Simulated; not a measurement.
# Thermal barriers: the amorphous limit

Candidates compared on computed values. The layers that confine heat around a phase-change memory cell, and thermal barrier coatings, want the lowest attainable thermal conductivity.

α-quartz SiO2 serves as the reference. High-temperature limit of the Cahill–Pohl model. A layer 5 nm thick carries 3 GW/m².

**Data**

Levels of theory: v_l, v_t, Young's modulus: r²SCAN, elastic tensor, Hill average; volume per atom: r²SCAN, relaxed cell; gap: r²SCAN.

Definitions used: κ_min = k_B n^(2/3)(v_l + 2v_t)/2.48 = 0.5567 (v_l + 2v_t)/V^(2/3); drop = flux × thickness/κ_min; relative value = κ_min/κ_min,ref.

| crystal | v_l (km/s) | v_t (km/s) | V (Å³/atom) | Young's modulus (GPa) | E_g (eV) | measured κ near 300 K (W/(m·K)) | κ_min (W/(m·K)) | temperature drop (K) | κ_min (relative) |
|---|---|---|---|---|---|---|---|---|---|
| CdS (wurtzite) | 4.19 | 1.89 | 25.40 | 46.3 | 1.63 | 16 | 0.513 | 29 | 0.35 |
| MgF2 (rutile) | 7.48 | 4.15 | 10.85 | 140 | 8.07 | – | 1.792 | 8.4 | 1.22 |
| 4H-BN | 16.31 | 10.75 | 5.89 | 903 | 6.08 | – | 6.454 | 2.3 | 4.41 |
| AgCl (rock salt) | 3.32 | 1.22 | 21.31 | 23.8 | 1.48 | 1 | 0.417 | 36 | 0.28 |
| Mg2ZnO3 (P-3m1, hP6) | 8.12 | 4.68 | 9.44 | 261 | 3.90 | – | 2.179 | 6.9 | 1.49 |
| KBr (rock salt) | 3.17 | 1.78 | 36.08 | 22.0 | 5.07 | 3.40 | 0.343 | 44 | 0.23 |
| MgO (rock salt) | 9.82 | 6.12 | 9.29 | 319 | 5.69 | – | 2.779 | 5.4 | 1.90 |
| α-quartz SiO2, reference | 6.07 | 4.09 | 12.62 | 95.7 | 6.60 | – | 1.464 | 10 | 1.00 |

Started from generated or typed cells, with no claim that the phase is known: 4H-BN. Runs started from generated or typed cells of the structure named: CdS; MgO. No claim is made that these are known or stable phases: Mg2ZnO3 (P-3m1, hP6). Over 15 meV/atom above the lowest phase of their formula at hand: 4H-BN (68 meV/atom above layered BN, by r²SCAN without a dispersion term, so the order of the two is uncertain). Spin–orbit coupling is left out unless named; in separate runs it moves the gap by KBr −0.16 eV (r²SCAN); it moves the gap of CdS, AgCl by under 0.05 eV.

**Worked example**

Worked for CdS:

- κ_min = 0.5567 × (4.19 + 2 × 1.89)/25.40^(2/3) = 0.513 W/(m·K)
- temperature drop: 3 GW/m² × 5 nm/0.513 = 29 K
- relative κ_min: 0.513/1.464 = 0.35

**Result**

By relative κ_min (lowest first): KBr (0.23 ± 0.0052), AgCl (0.28 ± 0.0064), CdS (0.35 ± 0.0078), α-quartz SiO2 (1.00 ± 0.022), MgF2 (1.22 ± 0.027), Mg2ZnO3 (P-3m1, hP6) (1.49 ± 0.033), MgO (1.90 ± 0.042), 4H-BN (4.41 ± 0.099). The ± follows from allowances picked for this note (v_l 3 %, v_t 3 %, volume per atom 1 %), carried to first order and added in quadrature, each row's own inputs moving alone; ≈ joins neighbours closer than their two ± added in quadrature. On this figure 3 of 7 candidates do clearly better than the reference.

κ_min rises with Young's modulus in these rows (rank correlation 1.00 over 8 rows). The usual reason: stiff bonds mean fast sound. κ_min falls with volume per atom in these rows (rank correlation −0.98 over 8 rows). The usual reason: large atoms bring long, soft bonds and fewer oscillators per volume.

**Caveats**

κ_min estimates the floor for disordered forms near or above the Debye temperature; it is no prediction for the crystal, which as a rule conducts more, and far more where bonds are stiff. Only crystals with gaps over 1.2 eV at this level were drawn, so that electrons carry little heat when undoped. Where several phases of a formula are at hand, those over 0.1 eV/atom above the lowest were not drawn (by r²SCAN where it compared them, else by the largest value; a layered or molecular lowest phase counts only with a dispersion term); other phases could lie lower still. Crystals of Pb, Bi, Tl or Hg, those whose gap spin–orbit coupling moves by over 0.3 eV, and those of Te, I or Sb with no such test at hand were not drawn. Rows were sampled with a lean to familiar crystals, related or not, whatever their agreement with measurement; tables with many equal figures were not kept. Limits of the draw: no hydrogen; for moduli and speeds, an anisotropy index under 2.5, no layered crystals; no unfamiliar magnets, and cubic perovskites only if shown or known to be stable. As a rule kept out of such tables: 4f compounds, open-shell compounds run without a Hubbard term, cells found unstable in the tests at hand, cells close to a higher symmetry, and runs set to a pressure or over 12 % in volume from the crystal's fullest run. A dash marks a value that is not given here.

A measured value of the kinds listed is shown where the reference table holds a checked lead value of that kind for the structure, not marked there as doubtful, approximate or recalled, whatever its agreement with ours; values from the Materials Project, the COD, web pages and sources after 2024 are not used, and direct gaps only where our runs find the gap direct. Sources of the measured entries: CdS κ near 300 K (lattice; room temperature; 300 K), AgCl κ near 300 K (lattice; room temperature; 300 K), KBr κ near 300 K (lattice; room temperature; 300 K), as given in Toher et al. 2017, arXiv:1611.05714. They are conductivities of the crystals, a different quantity from the disordered floor κ_min, so the gap between the two is no error of the calculation.
